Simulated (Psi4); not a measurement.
**NH3 (SMILES N): TPSS/def2-TZVPPD**

Aim: the energy change on altering one bond length of NH3 at TPSS/def2-TZVPPD, from 2 runs. 

Program for the calculation: Psi4 1.11.

**Measured values to compare with.**

From NIST CCCBDB, for the gas: dipole moment 1.47 D.

The results are compared with them further down.

## (1) The structure to begin with

The species is NH3 (4 atoms), meant as a singlet with charge 0. SMILES: `N`. Geometry: relaxed at PBE0-D4/def2-TZVP.

Bond lengths: N1–H2 1.013 Å, N1–H3 1.013 Å, N1–H4 1.013 Å. Angles: H2–N1–H3 107.1°, H2–N1–H4 107.1°, H3–N1–H4 107.1°.

## (2) The energy at TPSS/def2-TZVPPD

Input file input.in:

```
memory 2200 MB

molecule system {
  0 1
  N     -0.13211075     0.47142998     0.20962732
  H      0.92685397    -0.57035714     1.41574502
  H     -1.67709414    -0.57058391    -0.22470733
  H      0.88235092     0.66949217    -1.40066500
  units au
  symmetry c1
  no_reorient
  no_com
}

set puream true
set e_convergence 1e-09
set d_convergence 1e-08
set scf_type pk
set dft_radial_points 99
set dft_spherical_points 590

e, wfn = energy("tpss/def2-TZVPPD", return_wfn=True)
oeprop(wfn, "MULLIKEN_CHARGES", "LOWDIN_CHARGES", "MAYER_INDICES")
```

Run with:

```console
$ psi4 input.in input.out -n 1
```

input.out:

```text
[...]
  Running in c1 symmetry.
[...]
  Nuclear repulsion =   11.949539017705407
[...]
  Multiplicity = 1
[...]
  Nalpha       = 5
  Nbeta        = 5
[...]
    Number of basis functions: 88
[...]
   @RKS iter   1:   -56.27807856397196   -8.55378e-02   1.00849e-02 DIIS/ADIIS
[...]
   @RKS iter   9:   -56.59040924865085   -5.32907e-13   1.21305e-09 DIIS
[...]
    Orbital Energies [Eh]
    ---------------------
    Doubly Occupied:
       1A    -14.081513     2A     -0.795425     3A     -0.421081
       4A     -0.421077     5A     -0.228485
[...]
  @RKS Final Energy:   -56.59040924865085
   => Energetics <=
    Nuclear Repulsion Energy =             11.9495390177054066
    One-Electron Energy =                 -99.6742222166717795
    Two-Electron Energy =                  39.1707781393466519
    DFT Exchange-Correlation Energy =      -8.0365041890311293
    Empirical Dispersion Energy =           0.0000000000000000
    VV10 Nonlocal Energy =                  0.0000000000000000
    Total Energy =                        -56.5904092486508503
[...]
 Multipole Moments:
 ------------------------------------------------------------------------------------
     Multipole            Electronic (a.u.)      Nuclear  (a.u.)        Total (a.u.)
 ------------------------------------------------------------------------------------
 L = 1.  Multiply by 2.5417464519 to convert [e a0] to [Debye]
 Dipole X            :          0.9352793           -0.7926645            0.1426148
 Dipole Y            :         -3.3374973            2.8285610           -0.5089364
 Dipole Z            :         -1.4840655            1.2577639           -0.2263015
 Magnitude           :                                                    0.5749501
[...]
  Mulliken Charges: (a.u.)
   Center  Symbol    Alpha    Beta     Spin     Total
       1     N     3.63064  3.63064  0.00000 -0.26129
       2     H     0.45645  0.45645  0.00000  0.08710
       3     H     0.45645  0.45645  0.00000  0.08710
       4     H     0.45645  0.45645  0.00000  0.08709
   Total alpha =  5.00000, Total beta =  5.00000, Total charge = -0.00000
  Lowdin Charges: (a.u.)
   Center  Symbol    Alpha    Beta     Spin     Total
       1     N     3.26418  3.26418  0.00000  0.47164
       2     H     0.57860  0.57860  0.00000 -0.15721
[...]
```

Run time: 42 s. Hardware: 1 thread of Intel Xeon at 2.50GHz (Skylake/Cascade Lake), shared host; peak memory 1 GiB.

## (3) The distorted shape, same level

Input file job.py:

```python
import psi4

psi4.set_memory('2200 MB')
psi4.set_num_threads(1)
psi4.core.set_output_file('run.log', False)

molecule = psi4.geometry("""
0 1
N     -0.338349     0.197060     0.537033
H      0.222031    -0.354230     1.175283
H     -1.155919    -0.354350     0.307193
H      0.466920     0.354280    -0.741200
symmetry c1
""")

psi4.set_options({
    'puream': True,
    'e_convergence': 1e-09,
    'd_convergence': 1e-08,
    'scf_type': 'pk',
    'dft_radial_points': 99,
    'dft_spherical_points': 590,
})

E, wfn = psi4.energy("tpss/def2-TZVPPD", return_wfn=True)
psi4.oeprop(wfn, "WIBERG_LOWDIN_INDICES", "DIPOLE", "MULLIKEN_CHARGES")
print(f'tpss/def2-TZVPPD energy: {E:.10f} Eh')
```

Run with:

```console
$ python job.py
```

run.log:

```text
[...]
  Running in c1 symmetry.
[...]
  Nuclear repulsion =   10.594475553557427
[...]
  Multiplicity = 1
[...]
  Nalpha       = 5
  Nbeta        = 5
[...]
    Number of basis functions: 88
[...]
   @RKS iter   1:   -56.12897977694834   -6.72017e-02   1.04510e-02 ADIIS/DIIS
[...]
   @RKS iter  10:   -56.51161621242198   -7.23546e-11   9.98903e-09 DIIS
[...]
    Orbital Energies [Eh]
    ---------------------
    Doubly Occupied:
       1A    -14.116429     2A     -0.769687     3A     -0.424627
       4A     -0.349137     5A     -0.231251
[...]
  @RKS Final Energy:   -56.51161621242198
   => Energetics <=
    Nuclear Repulsion Energy =             10.5944755535574267
    One-Electron Energy =                 -97.0150440488938983
    Two-Electron Energy =                  37.8036305136116368
    DFT Exchange-Correlation Energy =      -7.8946782306971466
    Empirical Dispersion Energy =           0.0000000000000000
    VV10 Nonlocal Energy =                  0.0000000000000000
    Total Energy =                        -56.5116162124219770
[...]
 Multipole Moments:
 ------------------------------------------------------------------------------------
     Multipole            Electronic (a.u.)      Nuclear  (a.u.)        Total (a.u.)
 ------------------------------------------------------------------------------------
 L = 1.  Multiply by 2.5417464519 to convert [e a0] to [Debye]
 Dipole X            :         -0.3225634            0.4226627            0.1000993
 Dipole Y            :          0.2379155           -0.7291268           -0.4912113
 Dipole Z            :          0.5119660           -0.6707823           -0.1588163
 Magnitude           :                                                    0.5258622
[...]
  Mulliken Charges: (a.u.)
   Center  Symbol    Alpha    Beta     Spin     Total
       1     N     3.66918  3.66918  0.00000 -0.33836
       2     H     0.44792  0.44792  0.00000  0.10417
       3     H     0.44792  0.44792  0.00000  0.10416
       4     H     0.43499  0.43499  0.00000  0.13003
   Total alpha =  5.00000, Total beta =  5.00000, Total charge = -0.00000
  Wiberg Bond Indices using Orthogonal Lowdin Orbitals:
[...]
```

The script printed:

```text
tpss/def2-TZVPPD energy: -56.5116162124 Eh
```

It took 43 s on 1 thread of Intel Xeon at 2.50GHz (Skylake/Cascade Lake), shared host; peak memory 1 GiB.

## (4) Results

At TPSS/def2-TZVPPD:

| quantity | value |
| --- | --- |
| first shape: total energy | -56.59041 Eh |
| first shape: dipole moment | 1.46 D |
| first shape: HOMO energy | -6.22 eV |
| first shape: LUMO energy | -0.14 eV |
| first shape: HOMO–LUMO gap | 6.08 eV |
| distorted shape: total energy | -56.51162 Eh |
| distorted shape: dipole moment | 1.34 D |
| distorted shape: HOMO energy | -6.29 eV |
| distorted shape: LUMO energy | -2.00 eV |
| distorted shape: HOMO–LUMO gap | 4.29 eV |
| energy change with the N1–H4 bond stretched from 1.013 to 1.519 Å | 2.144 eV |

What this shows: With the N1–H4 bond stretched from 1.013 to 1.519 Å the energy rises by 2.14 eV (49 kcal/mol). The first shape isn't relaxed at this level, so the change isn't measured from a minimum. Experiment gives 1.47 D for the dipole moment (NIST CCCBDB), so the computed value is within 0.01 D.
